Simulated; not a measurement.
# CH₄ (triplet): wave-function methods side by side at distance H1–H2 along a hydrogen transfer = 0.893 Å, cc-pVDZ

How much of the correlation energy of CH₄ (triplet) does each wave-function method recover here?

Program: an electronic-structure code, Gaussian basis. Level of theory: cc-pVDZ, core rule «outside noble gas», up to 1 orbitals frozen. These are calculated values, not measurements.

The runs, in order: UHF; CCSD(T) on ROHF; CCSD(T) on UHF; BCCD(T) on ROHF; CISD; CCSDT(Q) on ROHF; CCSDT(Q) on UHF; CASSCF and MRCISD+Q, 4 electrons in 4 orbitals; CASSCF and NEVPT2, 4 electrons in 4 orbitals; CASSCF and MRCISD+Q, 8 electrons in 8 orbitals; CASSCF and NEVPT2, 8 electrons in 8 orbitals.

## Step 1: The geometry

The geometry derives from fragments relaxed apart (PBE0/def2-TZVP) and kept rigid, so it is no stationary point. A hydrogen atom is moved between rigid fragments.

5 atoms, charge 0, spin multiplicity 3.

Atoms are counted from 1 here; the program's logs count them from 0.

Bond lengths: C3–H4 1.079 Å, C3–H5 1.079 Å. Angles: H4–C3–H5 134.8°.

In the tables R marks a restricted open-shell determinant and U an unrestricted one; 'valence' is the active space of 8 electrons in 8 orbitals; 'pair' is the active space of 4 electrons in 4 orbitals; energies count from the table's Hartree-Fock row.

## Step 2: UHF

The input, in.yaml:

```yaml
crystal:
  periodic: [false, false, false]
  atoms:
    - {symbol: H, position_ang: [-2.165513, 0.000000, 0.000000]}
    - {symbol: H, position_ang: [-1.272513, 0.000000, 0.000000]}
    - {symbol: C, position_ang: [0.187487, 0.000000, 0.000000]}
    - {symbol: H, position_ang: [0.601955, 0.000000, 0.996161]}
    - {symbol: H, position_ang: [0.601955, 0.000000, -0.996161]}
basis:
  gaussian: {orbitals: cc-pVDZ}
magnetization: {spin_polarized: true, initial_magnetization: 2}
hamiltonian: {xc: hf}
output: {orbitals: {seedname: orbitals}}
```

Run with:

```bash
> dft run in.yaml --threads 1 --pin off --events-out ev --progress --plain --max-ram 2746MiB --backend cpu
```

Standard output:

```text
Functional definition: HF
  name "HF"
  cite "Fock, Z. Phys. 61, 126 (1930) doi:10.1007/BF01340294"
  parent pbe
  exchange = exact_x
  correlation = 0
303 factors; integrals over basis functions are off by at most 1.4e-3 eV
mean field evaluation 1: about -1088.2491 eV, gradient 9.7e0 eV
mean field evaluation 2: about -1088.2489 eV, gradient 9.7e0 eV
mean field evaluation 4: about -1089.1730 eV, gradient 1.5e0 eV
mean field evaluation 8: about -1089.2069 eV, gradient 4.4e-2 eV
mean field -1089.20695377 eV, -40.0276172601 hartree, gradient 5.9e-5 eV, S^2 2.049910; 0 other end points of the search recorded, 0 dependent functions left out
reference -1089.20695377 eV, -40.0276172601 hartree; 6, 4 occupied and 28, 30 virtual orbitals, 303 factors
Total energy: -1089.20695377 eV, -40.0276172601 hartree
```

Wall time 2.1 s (1 thread of AMD EPYC 7R13, shared host).

From the report: ⟨S²⟩ of the determinant 2.050 (pure triplet: 2.00).

## Step 3: CCSD(T) on ROHF

in.yaml: that of step 2 with these lines changed.

```diff
@@ -10,4 +10,4 @@
   gaussian: {orbitals: cc-pVDZ}
-magnetization: {spin_polarized: true, initial_magnetization: 2}
-hamiltonian: {xc: hf}
-output: {orbitals: {seedname: orbitals}}
+magnetization: {spin_polarized: false, initial_magnetization: 2}
+correlation: {method: ccsd_t, electrons: outside_noble_gas}
+output: {forces: true}
```

The command is unchanged.

Standard output, shortened:

```text
Functional definition: HF
  name "HF"
  cite "Fock, Z. Phys. 61, 126 (1930) doi:10.1007/BF01340294"
  parent pbe
[...]
303 factors; integrals over basis functions are off by at most 1.4e-3 eV
[...]
mean field -1088.83962049 eV, -40.0141180111 hartree, gradient 3.9e-6 eV, S^2 2.000000; 0 other end points of the search recorded, 0 dependent functions left out
1 core orbitals not correlated: weight in the atoms' cores, before any rotation towards them, 1.000 or more for the frozen orbitals, at most 0.000 for the correlated occupied ones
reference -1088.83962049 eV, -40.0141180111 hartree; 5, 3 occupied and 28, 30 virtual orbitals, 303 factors
second order -3.70507986 eV of doubles, -0.16860725 eV of singles
cycle   1  -4.44573218 eV  change   -5.7e-1 eV  update   5.6e-2
[...]
cycle  11  -4.68293104 eV  change    4.0e-7 eV  update   1.1e-6
perturbative correction -0.08301587 eV, -0.0030507771 hartree
[...]
Total energy: -1093.60556741 eV, -40.1892633298 hartree
Atom 0 at    -2.165513     0.000000     0.000000 Å, force     0.395305    -0.000000    -0.000000 eV/Å
Atom 1 at    -1.272513     0.000000     0.000000 Å, force    -0.345440    -0.000000    -0.000000 eV/Å
Atom 2 at     0.187487     0.000000     0.000000 Å, force    -1.103447     0.000000    -0.000000 eV/Å
Atom 3 at     0.601955     0.000000     0.996161 Å, force     0.526791    -0.000000     0.426229 eV/Å
Atom 4 at     0.601955     0.000000    -0.996161 Å, force     0.526791    -0.000000    -0.426229 eV/Å
Dipole moment:     0.149407     0.000000     0.000000 e Å
```

Run time: 1.2 s. Hardware: 1 thread of AMD EPYC 7R13, shared host.

From the report: correlation -4.7659 eV; T1 0.033; largest double amplitude 0.06.

## Step 4: CCSD(T) on UHF

in.yaml: that of step 3 with these lines changed.

```diff
@@ -10,3 +10,3 @@
   gaussian: {orbitals: cc-pVDZ}
-magnetization: {spin_polarized: false, initial_magnetization: 2}
+magnetization: {spin_polarized: true, initial_magnetization: 2}
 correlation: {method: ccsd_t, electrons: outside_noble_gas}
```

Launched as before.

Standard output, shortened:

```text
Functional definition: HF
  name "HF"
  cite "Fock, Z. Phys. 61, 126 (1930) doi:10.1007/BF01340294"
  parent pbe
[...]
303 factors; integrals over basis functions are off by at most 1.4e-3 eV
[...]
mean field -1089.20695377 eV, -40.0276172601 hartree, gradient 1.6e-6 eV, S^2 2.049910; 1 other end points of the search recorded, 0 dependent functions left out
1 core orbitals not correlated: weight in the atoms' cores, before any rotation towards them, 1.000 or more for the frozen orbitals, at most 0.000 for the correlated occupied ones
reference -1089.20695377 eV, -40.0276172601 hartree; 5, 3 occupied and 28, 30 virtual orbitals, 303 factors
second order -3.52047761 eV of doubles, -0.00000000 eV of singles
cycle   1  -4.07345836 eV  change   -5.5e-1 eV  update   5.2e-2
[...]
cycle  11  -4.32086277 eV  change    4.8e-7 eV  update   1.5e-6
perturbative correction -0.07785916 eV, -0.0028612714 hartree
[...]
Total energy: -1093.60567570 eV, -40.1892673096 hartree
Atom 0 at    -2.165513     0.000000     0.000000 Å, force     0.397665    -0.000000    -0.000000 eV/Å
Atom 1 at    -1.272513     0.000000     0.000000 Å, force    -0.350328    -0.000000     0.000000 eV/Å
Atom 2 at     0.187487     0.000000     0.000000 Å, force    -1.099736     0.000000     0.000000 eV/Å
Atom 3 at     0.601955     0.000000     0.996161 Å, force     0.526200     0.000000     0.425267 eV/Å
Atom 4 at     0.601955     0.000000    -0.996161 Å, force     0.526200     0.000000    -0.425267 eV/Å
Dipole moment:     0.149661    -0.000000     0.000000 e Å
```

Run time: 1.1 s. Hardware: 1 thread of AMD EPYC 7R13, shared host.

From the report: ⟨S²⟩ of the determinant 2.050 (pure triplet: 2.00); correlation -4.3987 eV; T1 0.016; largest double amplitude 0.06.

## Step 5: BCCD(T) on ROHF

in.yaml: that of step 4 with these lines changed.

```diff
@@ -10,4 +10,3 @@
   gaussian: {orbitals: cc-pVDZ}
-magnetization: {spin_polarized: true, initial_magnetization: 2}
-correlation: {method: ccsd_t, electrons: outside_noble_gas}
-output: {forces: true}
+magnetization: {spin_polarized: false, initial_magnetization: 2}
+correlation: {method: bccd_t, electrons: outside_noble_gas}
```

Launched as before.

Standard output, shortened:

```text
Functional definition: HF
  name "HF"
  cite "Fock, Z. Phys. 61, 126 (1930) doi:10.1007/BF01340294"
  parent pbe
[...]
303 factors; integrals over basis functions are off by at most 1.4e-3 eV
[...]
mean field -1088.83962049 eV, -40.0141180111 hartree, gradient 3.9e-6 eV, S^2 2.000000; 0 other end points of the search recorded, 0 dependent functions left out
1 core orbitals not correlated: weight in the atoms' cores, before any rotation towards them, 1.000 or more for the frozen orbitals, at most 0.000 for the correlated occupied ones
reference -1088.83962049 eV, -40.0141180111 hartree; 5, 3 occupied and 28, 30 virtual orbitals, 303 factors
second order -3.70507986 eV of doubles, -0.16860725 eV of singles
cycle   1  -4.48433418 eV  change   -6.0e-1 eV  update   5.7e-2
[...]
cycle  10  -4.68316985 eV  change   -2.0e-6 eV  update   5.4e-6
perturbative correction -0.08251650 eV, -0.0030324255 hartree
Total energy: -1093.60530684 eV, -40.1892537540 hartree
```

Run time: 0.82 s. Hardware: 1 thread of AMD EPYC 7R13, shared host.

From the report: correlation -4.7657 eV; largest double amplitude 0.06.

## Step 6: CISD

in.yaml: that of step 5 with these lines changed.

```diff
@@ -11,2 +11,2 @@
 magnetization: {spin_polarized: false, initial_magnetization: 2}
-correlation: {method: bccd_t, electrons: outside_noble_gas}
+correlation: {active_space: {ras: {orbitals: [3, 2, 28], electrons: 8, max_holes: 2, max_particles: 2}, fixed_orbitals: true}}
```

Launched as before.

Standard output:

```text
Functional definition: HF
  name "HF"
  cite "Fock, Z. Phys. 61, 126 (1930) doi:10.1007/BF01340294"
  parent pbe
  exchange = exact_x
  correlation = 0
303 factors; integrals over basis functions are off by at most 1.4e-3 eV
mean field evaluation 1: about -1088.1640 eV, gradient 1.1e1 eV
mean field evaluation 2: about -1088.1638 eV, gradient 1.1e1 eV
mean field evaluation 4: about -1088.8119 eV, gradient 1.4e0 eV
mean field evaluation 8: about -1088.8396 eV, gradient 4.8e-3 eV
mean field -1088.83962049 eV, -40.0141180111 hartree, gradient 3.9e-6 eV, S^2 2.000000; 0 other end points of the search recorded, 0 dependent functions left out
reference -1088.83962049 eV, -40.0141180111 hartree; 6, 4 occupied and 28, 30 virtual orbitals, 303 factors
state -1093.30818392 eV, -40.1783346881 hartree
Total energy: -1093.30818392 eV, -40.1783346881 hartree
```

Run time: 0.82 s. Hardware: 1 thread of AMD EPYC 7R13, shared host.

From the report: 17,230 determinants.

## Step 7: CCSDT(Q) on ROHF

in.yaml: that of step 6 with these lines changed.

```diff
@@ -11,2 +11,2 @@
 magnetization: {spin_polarized: false, initial_magnetization: 2}
-correlation: {active_space: {ras: {orbitals: [3, 2, 28], electrons: 8, max_holes: 2, max_particles: 2}, fixed_orbitals: true}}
+correlation: {method: ccsdt_q, electrons: outside_noble_gas}
```

Launched as before.

Standard output, shortened:

```text
Functional definition: HF
  name "HF"
  cite "Fock, Z. Phys. 61, 126 (1930) doi:10.1007/BF01340294"
  parent pbe
[...]
589 factors; integrals over basis functions are off by at most 2.2e-7 eV
[...]
mean field -1088.83962937 eV, -40.0141183372 hartree, gradient 3.9e-6 eV, S^2 2.000000; 0 other end points of the search recorded, 0 dependent functions left out
1 core orbitals not correlated: weight in the atoms' cores, before any rotation towards them, 1.000 or more for the frozen orbitals, at most 0.000 for the correlated occupied ones
reference -1088.83962937 eV, -40.0141183372 hartree; 5, 3 occupied and 28, 30 virtual orbitals, 589 factors
second order -3.70508900 eV of doubles, -0.16860658 eV of singles
cycle   1  -4.44571550 eV  change   -5.7e-1 eV  update   5.9e-2
[...]
cycle  13  -4.78087701 eV  change   -7.1e-7 eV  update   6.6e-7
perturbative correction -0.00348316 eV, -0.0001280038 hartree
Total energy: -1093.62398954 eV, -40.1899403305 hartree
```

Run time: 5 s. Hardware: 1 thread of AMD EPYC 7R13, shared host.

From the report: correlation -4.7844 eV; T1 0.033; largest double amplitude 0.07.

## Step 8: CCSDT(Q) on UHF

in.yaml: that of step 7 with these lines changed.

```diff
@@ -10,3 +10,3 @@
   gaussian: {orbitals: cc-pVDZ}
-magnetization: {spin_polarized: false, initial_magnetization: 2}
+magnetization: {spin_polarized: true, initial_magnetization: 2}
 correlation: {method: ccsdt_q, electrons: outside_noble_gas}
```

Same command.

Standard output, shortened:

```text
Functional definition: HF
  name "HF"
  cite "Fock, Z. Phys. 61, 126 (1930) doi:10.1007/BF01340294"
  parent pbe
[...]
589 factors; integrals over basis functions are off by at most 2.2e-7 eV
[...]
mean field -1089.20696113 eV, -40.0276175306 hartree, gradient 1.6e-6 eV, S^2 2.049910; 1 other end points of the search recorded, 0 dependent functions left out
1 core orbitals not correlated: weight in the atoms' cores, before any rotation towards them, 1.000 or more for the frozen orbitals, at most 0.000 for the correlated occupied ones
reference -1089.20696113 eV, -40.0276175306 hartree; 5, 3 occupied and 28, 30 virtual orbitals, 589 factors
second order -3.52048586 eV of doubles, -0.00000000 eV of singles
cycle   1  -4.07344323 eV  change   -5.5e-1 eV  update   5.5e-2
[...]
cycle  15  -4.41443296 eV  change    3.9e-7 eV  update   1.5e-7
perturbative correction -0.00336952 eV, -0.0001238274 hartree
Total energy: -1093.62476361 eV, -40.1899687772 hartree
```

Run time: 4.4 s. Hardware: 1 thread of AMD EPYC 7R13, shared host.

From the report: ⟨S²⟩ of the determinant 2.050 (pure triplet: 2.00); correlation -4.4178 eV; T1 0.016; largest double amplitude 0.06.

(Continued in part 2 of 2.)
